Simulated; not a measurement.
Task: AlNi (CsCl type, Pm-3m) is relaxed with PBE in a plane-wave PAW code. What lattice parameters of the conventional cell result?

Result: a = 2.893 Å.

Measured, for comparison: a (Å) 2.882 [static lattice; 0 K; as given in H. Levämäki, M. P. J. Punkkinen, K. Kokko et al., Physical Review B (2014), arXiv:1402.3671] against 2.893. The calculation is for a static lattice.

Symmetry was held in the PBE relaxation. The run is not spin-polarised.

Potentials: the later of the program's two PAW sets.
